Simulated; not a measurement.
# BNH (doublet): B2PLYP, RPA-PBE over a scan of the scale of all distances, 6-31G

How well do these functionals follow the top wave-function level for BNH (doublet) over a scan of the scale of all distances?

Method: 6-31G, all electrons in the functionals, frozen cores in the correlation of double hybrids and RPA; program: unnamed code, Gaussian basis.

Plan: B2PLYP, RPA-PBE, at 0.874; 1.000; 1.107; 1.313; 1.476; 1.765; 1.983; 2.402.

18 further runs of the same task are left out: 1 for a mislabelled method, 2 for a known fault of the program, 10 that didn't finish, 5 set aside as unsound or not needed.

### 1 The system

The geometry derives from a PBE0/def2-TZVP stationary point (not a proven minimum). All distances are scaled together.

3 atoms, charge 0, spin multiplicity 2.

Atoms are counted from 1 here; the program's logs count them from 0.

Bond lengths: B1–N2 1.234 Å, N2–H3 0.993 Å. Angles: B1–N2–H3 180.0°.

No dispersion term is added.

The geometry shown and the zero of energy belong to the point 1.000. The yardstick, FCI, and other wave-function levels (R restricted, U unrestricted, valence and pair active spaces) come from earlier runs.

### 2 B2PLYP, 0.874

Input file in.yaml:

```yaml
crystal:
  periodic: [false, false, false]
  atoms:
    - {symbol: B, position_ang: [0.000000, 0.000000, 1.007936]}
    - {symbol: N, position_ang: [0.000000, 0.000000, -0.070185]}
    - {symbol: H, position_ang: [0.000000, 0.000000, -0.937751]}
basis:
  gaussian: {orbitals: 6-31G}
magnetization: {spin_polarized: true, initial_magnetization: 1}
hamiltonian: {xc: {name: B2PLYP}}
correlation: {electrons: outside_noble_gas}
```

Started as:

```
dft run in.yaml --threads 1 --pin off --events-out ev --progress --plain --max-ram 2393MiB
```

Log:

```text
Functional definition: B2PLYP
  name "B2PLYP"
  cite "Grimme, J. Chem. Phys. 124, 034108 (2006) doi:10.1063/1.2148954"
  cite "Becke, Phys. Rev. A 38, 3098 (1988) doi:10.1103/PhysRevA.38.3098"
  cite "Lee, Yang & Parr, Phys. Rev. B 37, 785 (1988) doi:10.1103/PhysRevB.37.785"
  parameter a = 0.53
  parameter c = 0.27
  exchange = (1 - a)*b88_x + a*exact_x
  correlation = (1 - c)*lyp_c + c*(mp2_os + mp2_ss)
290 factors; integrals over basis functions are off by at most 1.8e-4 eV
mean field evaluation 1: about -2167.7804 eV, gradient 3.6e1 eV
mean field evaluation 2: about -2167.7841 eV, gradient 3.6e1 eV
mean field evaluation 4: about -2173.0556 eV, gradient 2.5e0 eV
mean field evaluation 8: about -2173.1101 eV, gradient 1.1e-1 eV
mean field evaluation 16: about -2173.1105 eV, gradient 3.7e-6 eV
mean field -2173.11047585 eV, -79.8603370005 hartree, gradient 3.7e-6 eV, S^2 0.762897; 0 other end points of the search recorded, 0 dependent functions left out
2 core orbitals not correlated: weight in the atoms' cores, before any rotation towards them, 1.000 or more for the frozen orbitals, at most 0.000 for the correlated occupied ones
reference -2173.11056706 eV, -79.8603403522 hartree; 5, 4 occupied and 13, 14 virtual orbitals, 290 factors
second order -4.67289904 eV of doubles, -0.00000000 eV of singles
Total energy: -2174.37224980 eV, -79.9067063376 hartree
```

It took 0.39 s on 1 thread of Arm Neoverse V2, shared host.

From the report: ⟨S²⟩ of the determinant 0.763 (pure doublet: 0.75).

### 3 B2PLYP, 1.000

Input file in.yaml:

```yaml
crystal:
  periodic: [false, false, false]
  atoms:
    - {symbol: B, position_ang: [0.000000, 0.000000, 1.153245]}
    - {symbol: N, position_ang: [0.000000, 0.000000, -0.080303]}
    - {symbol: H, position_ang: [0.000000, 0.000000, -1.072942]}
basis:
  gaussian: {orbitals: 6-31G}
magnetization: {spin_polarized: true, initial_magnetization: 1}
hamiltonian: {xc: {name: B2PLYP}}
correlation: {electrons: outside_noble_gas}
```

The command is unchanged.

Log, cut to the lines that bear on the results:

```text
Functional definition: B2PLYP
  name "B2PLYP"
  cite "Grimme, J. Chem. Phys. 124, 034108 (2006) doi:10.1063/1.2148954"
  cite "Becke, Phys. Rev. A 38, 3098 (1988) doi:10.1103/PhysRevA.38.3098"
  cite "Lee, Yang & Parr, Phys. Rev. B 37, 785 (1988) doi:10.1103/PhysRevB.37.785"
[...]
290 factors; integrals over basis functions are off by at most 1.8e-4 eV
[...]
mean field -2175.17475325 eV, -79.9361977956 hartree, gradient 2.4e-6 eV, S^2 0.778512; 2 other end points of the search recorded, 0 dependent functions left out
2 core orbitals not correlated: weight in the atoms' cores, before any rotation towards them, 1.000 or more for the frozen orbitals, at most 0.000 for the correlated occupied ones
reference -2175.17484919 eV, -79.9362013214 hartree; 5, 4 occupied and 13, 14 virtual orbitals, 290 factors
second order -5.45382078 eV of doubles, -0.00000000 eV of singles
Total energy: -2176.64738081 eV, -79.9903158600 hartree
```

Run time: 0.63 s. Hardware: 1 thread of Arm Neoverse V2, shared host.

From the report: ⟨S²⟩ of the determinant 0.779 (pure doublet: 0.75).

### 4 B2PLYP, 1.107

Input file in.yaml:

```yaml
crystal:
  periodic: [false, false, false]
  atoms:
    - {symbol: B, position_ang: [0.000000, 0.000000, 1.276642]}
    - {symbol: N, position_ang: [0.000000, 0.000000, -0.088895]}
    - {symbol: H, position_ang: [0.000000, 0.000000, -1.187747]}
basis:
  gaussian: {orbitals: 6-31G}
magnetization: {spin_polarized: true, initial_magnetization: 1}
hamiltonian: {xc: {name: B2PLYP}}
correlation: {electrons: outside_noble_gas}
```

The command is unchanged.

Log, cut to the lines that bear on the results:

```text
Functional definition: B2PLYP
  name "B2PLYP"
  cite "Grimme, J. Chem. Phys. 124, 034108 (2006) doi:10.1063/1.2148954"
  cite "Becke, Phys. Rev. A 38, 3098 (1988) doi:10.1103/PhysRevA.38.3098"
  cite "Lee, Yang & Parr, Phys. Rev. B 37, 785 (1988) doi:10.1103/PhysRevB.37.785"
[...]
290 factors; integrals over basis functions are off by at most 2.0e-4 eV
[...]
mean field -2174.35085191 eV, -79.9059199796 hartree, gradient 2.7e-6 eV, S^2 0.819913; 3 other end points of the search recorded, 0 dependent functions left out
2 core orbitals not correlated: weight in the atoms' cores, before any rotation towards them, 1.000 or more for the frozen orbitals, at most 0.000 for the correlated occupied ones
reference -2174.35095338 eV, -79.9059237086 hartree; 5, 4 occupied and 13, 14 virtual orbitals, 290 factors
second order -6.15896007 eV of doubles, -0.00000000 eV of singles
Total energy: -2176.01387260 eV, -79.9670348627 hartree
```

Run time: 0.9 s. Hardware: 1 thread of Arm Neoverse V2, shared host.

From the report: ⟨S²⟩ of the determinant 0.820 (pure doublet: 0.75).

From 1.000: +61.1 kJ/mol.

### 5 B2PLYP, 1.313

Input file in.yaml:

```yaml
crystal:
  periodic: [false, false, false]
  atoms:
    - {symbol: B, position_ang: [0.000000, 0.000000, 1.514211]}
    - {symbol: N, position_ang: [0.000000, 0.000000, -0.105438]}
    - {symbol: H, position_ang: [0.000000, 0.000000, -1.408773]}
basis:
  gaussian: {orbitals: 6-31G}
magnetization: {spin_polarized: true, initial_magnetization: 1}
hamiltonian: {xc: {name: B2PLYP}}
correlation: {electrons: outside_noble_gas}
```

The command is unchanged.

Log, cut to the lines that bear on the results:

```text
Functional definition: B2PLYP
  name "B2PLYP"
  cite "Grimme, J. Chem. Phys. 124, 034108 (2006) doi:10.1063/1.2148954"
  cite "Becke, Phys. Rev. A 38, 3098 (1988) doi:10.1103/PhysRevA.38.3098"
  cite "Lee, Yang & Parr, Phys. Rev. B 37, 785 (1988) doi:10.1103/PhysRevB.37.785"
[...]
290 factors; integrals over basis functions are off by at most 2.3e-4 eV
[...]
mean field -2171.38645274 eV, -79.7969803195 hartree, gradient 2.8e-6 eV, S^2 0.764496; 7 other end points of the search recorded, 0 dependent functions left out
2 core orbitals not correlated: weight in the atoms' cores, before any rotation towards them, 1.000 or more for the frozen orbitals, at most 0.000 for the correlated occupied ones
reference -2171.38655211 eV, -79.7969839712 hartree; 5, 4 occupied and 13, 14 virtual orbitals, 290 factors
second order -5.09818639 eV of doubles, -0.00000000 eV of singles
Total energy: -2172.76306243 eV, -79.8475697926 hartree
```

It took 1.4 s on 1 thread of Arm Neoverse V2, shared host.

From the report: ⟨S²⟩ of the determinant 0.764 (pure doublet: 0.75).

From 1.000: +374.8 kJ/mol.

### 6 B2PLYP, 1.476

Input file in.yaml:

```yaml
crystal:
  periodic: [false, false, false]
  atoms:
    - {symbol: B, position_ang: [0.000000, 0.000000, 1.702190]}
    - {symbol: N, position_ang: [0.000000, 0.000000, -0.118527]}
    - {symbol: H, position_ang: [0.000000, 0.000000, -1.583662]}
basis:
  gaussian: {orbitals: 6-31G}
magnetization: {spin_polarized: true, initial_magnetization: 1}
hamiltonian: {xc: {name: B2PLYP}}
correlation: {electrons: outside_noble_gas}
```

The command is unchanged.

Log, cut to the lines that bear on the results:

```text
Functional definition: B2PLYP
  name "B2PLYP"
  cite "Grimme, J. Chem. Phys. 124, 034108 (2006) doi:10.1063/1.2148954"
  cite "Becke, Phys. Rev. A 38, 3098 (1988) doi:10.1103/PhysRevA.38.3098"
  cite "Lee, Yang & Parr, Phys. Rev. B 37, 785 (1988) doi:10.1103/PhysRevB.37.785"
[...]
290 factors; integrals over basis functions are off by at most 2.4e-4 eV
[...]
mean field -2169.57793276 eV, -79.7305184360 hartree, gradient 4.8e-6 eV, S^2 0.820454; 6 other end points of the search recorded, 0 dependent functions left out
2 core orbitals not correlated: weight in the atoms' cores, before any rotation towards them, 1.000 or more for the frozen orbitals, at most 0.000 for the correlated occupied ones
reference -2169.57804100 eV, -79.7305224140 hartree; 5, 4 occupied and 13, 14 virtual orbitals, 290 factors
second order -5.62018135 eV of doubles, -0.00000000 eV of singles
Total energy: -2171.09548997 eV, -79.7862876349 hartree
```

It took 0.72 s on 1 thread of Arm Neoverse V2, shared host.

From the report: ⟨S²⟩ of the determinant 0.820 (pure doublet: 0.75).

From 1.000: +535.7 kJ/mol.

### 7 B2PLYP, 1.765

Input file in.yaml:

```yaml
crystal:
  periodic: [false, false, false]
  atoms:
    - {symbol: B, position_ang: [0.000000, 0.000000, 2.035477]}
    - {symbol: N, position_ang: [0.000000, 0.000000, -0.141735]}
    - {symbol: H, position_ang: [0.000000, 0.000000, -1.893743]}
basis:
  gaussian: {orbitals: 6-31G}
magnetization: {spin_polarized: true, initial_magnetization: 1}
hamiltonian: {xc: {name: B2PLYP}}
correlation: {electrons: outside_noble_gas}
```

The command is unchanged.

Log, cut to the lines that bear on the results:

```text
Functional definition: B2PLYP
  name "B2PLYP"
  cite "Grimme, J. Chem. Phys. 124, 034108 (2006) doi:10.1063/1.2148954"
  cite "Becke, Phys. Rev. A 38, 3098 (1988) doi:10.1103/PhysRevA.38.3098"
  cite "Lee, Yang & Parr, Phys. Rev. B 37, 785 (1988) doi:10.1103/PhysRevB.37.785"
[...]
290 factors; integrals over basis functions are off by at most 2.0e-4 eV
[...]
mean field -2167.54656694 eV, -79.6558671191 hartree, gradient 4.6e-9 eV, S^2 2.052645; 8 other end points of the search recorded, 0 dependent functions left out
2 core orbitals not correlated: weight in the atoms' cores, before any rotation towards them, 1.000 or more for the frozen orbitals, at most 0.000 for the correlated occupied ones
reference -2167.54669254 eV, -79.6558717348 hartree; 5, 4 occupied and 13, 14 virtual orbitals, 290 factors
second order -3.17413030 eV of doubles, -0.00000000 eV of singles
Total energy: -2168.40370772 eV, -79.6873664618 hartree
```

Wall time 3.2 s (1 thread of Arm Neoverse V2, shared host).

From the report: ⟨S²⟩ of the determinant 2.053 (pure doublet: 0.75). The determinant is far from a pure spin state, so its energy mixes those of several spin states (harmless only where they are near-degenerate, as at dissociation).

From 1.000: +795.4 kJ/mol.

### 8 B2PLYP, 1.983

Input file in.yaml:

```yaml
crystal:
  periodic: [false, false, false]
  atoms:
    - {symbol: B, position_ang: [0.000000, 0.000000, 2.286885]}
    - {symbol: N, position_ang: [0.000000, 0.000000, -0.159241]}
    - {symbol: H, position_ang: [0.000000, 0.000000, -2.127644]}
basis:
  gaussian: {orbitals: 6-31G}
magnetization: {spin_polarized: true, initial_magnetization: 1}
hamiltonian: {xc: {name: B2PLYP}}
correlation: {electrons: outside_noble_gas}
```

Same command.

Log, cut to the lines that bear on the results:

```text
Functional definition: B2PLYP
  name "B2PLYP"
  cite "Grimme, J. Chem. Phys. 124, 034108 (2006) doi:10.1063/1.2148954"
  cite "Becke, Phys. Rev. A 38, 3098 (1988) doi:10.1103/PhysRevA.38.3098"
  cite "Lee, Yang & Parr, Phys. Rev. B 37, 785 (1988) doi:10.1103/PhysRevB.37.785"
[...]
290 factors; integrals over basis functions are off by at most 1.9e-4 eV
[...]
mean field -2167.23326545 eV, -79.6443535019 hartree, gradient 1.9e-6 eV, S^2 2.244016; 5 other end points of the search recorded, 0 dependent functions left out
2 core orbitals not correlated: weight in the atoms' cores, before any rotation towards them, 1.000 or more for the frozen orbitals, at most 0.000 for the correlated occupied ones
reference -2167.23339322 eV, -79.6443581973 hartree; 5, 4 occupied and 13, 14 virtual orbitals, 290 factors
second order -2.50457050 eV of doubles, -0.00000000 eV of singles
Total energy: -2167.90962725 eV, -79.6692093397 hartree
```

Run time: 1.5 s. Hardware: 1 thread of Arm Neoverse V2, shared host.

From the report: ⟨S²⟩ of the determinant 2.244 (pure doublet: 0.75). The determinant is far from a pure spin state, so its energy mixes those of several spin states (harmless only where they are near-degenerate, as at dissociation).

From 1.000: +843.1 kJ/mol.

### 9 B2PLYP, 2.402

Input file in.yaml:

```yaml
crystal:
  periodic: [false, false, false]
  atoms:
    - {symbol: B, position_ang: [0.000000, 0.000000, -2.770094]}
    - {symbol: N, position_ang: [0.000000, 0.000000, 0.192888]}
    - {symbol: H, position_ang: [0.000000, 0.000000, 2.577207]}
basis:
  gaussian: {orbitals: 6-31G}
magnetization: {spin_polarized: true, initial_magnetization: 1}
hamiltonian: {xc: {name: B2PLYP}}
correlation: {electrons: outside_noble_gas}
```

The command is unchanged.

Log, cut to the lines that bear on the results:

```text
Functional definition: B2PLYP
  name "B2PLYP"
  cite "Grimme, J. Chem. Phys. 124, 034108 (2006) doi:10.1063/1.2148954"
  cite "Becke, Phys. Rev. A 38, 3098 (1988) doi:10.1103/PhysRevA.38.3098"
  cite "Lee, Yang & Parr, Phys. Rev. B 37, 785 (1988) doi:10.1103/PhysRevB.37.785"
[...]
290 factors; integrals over basis functions are off by at most 2.3e-4 eV
[...]
mean field -2166.94576277 eV, -79.6337879731 hartree, gradient 9.2e-7 eV, S^2 2.575666; 6 other end points of the search recorded, 0 dependent functions left out
2 core orbitals not correlated: weight in the atoms' cores, before any rotation towards them, 1.000 or more for the frozen orbitals, at most 0.000 for the correlated occupied ones
reference -2166.94589582 eV, -79.6337928626 hartree; 5, 4 occupied and 13, 14 virtual orbitals, 290 factors
second order -1.96042966 eV of doubles, -0.00000000 eV of singles
Total energy: -2167.47521183 eV, -79.6532448671 hartree
```

Wall time 1.3 s (1 thread of Arm Neoverse V2, shared host).

From the report: ⟨S²⟩ of the determinant 2.576 (pure doublet: 0.75). The determinant is far from a pure spin state, so its energy mixes those of several spin states (harmless only where they are near-degenerate, as at dissociation).

From 1.000: +885.0 kJ/mol.

(Part 1 of 2 ends here.)
